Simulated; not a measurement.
In HSE06 (plane waves, PAW), BaF2 in the fluorite structure (Fm-3m) relaxes to a = 6.207 Å. Ba has 8 nearest neighbours from 2.69 Å (cubic); F has 4 nearest neighbours from 2.69 Å (tetrahedral).

It is gapped at this level: 8.74 eV (indirect). The valence maximum lies on the K–Γ line, 39 % of the way from K and the conduction minimum at Γ. Gap from HSE06 with spin–orbit coupling: 8.72 eV (at the special points and the edges found without it).

An equation-of-state fit gives a bulk modulus of 57.5 GPa. Bader charges are Ba +1.74, F -0.87 e.

Measured, for comparison: gap (eV) 10.50 [temperature not stated; as given in Andrés Aguado, Andrés Ayuela, José M. López et al., Journal of the Physical Society of Japan (1999), arXiv:cond-mat/9901145] against 8.74 (8.72 with spin–orbit coupling); B₀ (GPa) 57.0 [temperature not stated; as given in On the Morphology of Group II Metal Fluoride Nanocrystals at Finite Temperature and Partial Pressure of HF, PMC6154342] against 57.5. The calculation is for a static lattice.

Symmetry was held in the HSE06 relaxation. The hybrid was solved on a coarse mesh, the path and, where they were found, the r²SCAN edge points; its band edges are the extreme levels among these. Scalar-relativistic: spin–orbit coupling is off unless named, which matters more the heavier the elements.

Potentials: the earlier of the program's two PAW sets. The files were generated under PBE; for other functionals the program regenerates the frozen cores, and for LDA and PBEsol the local potential too.
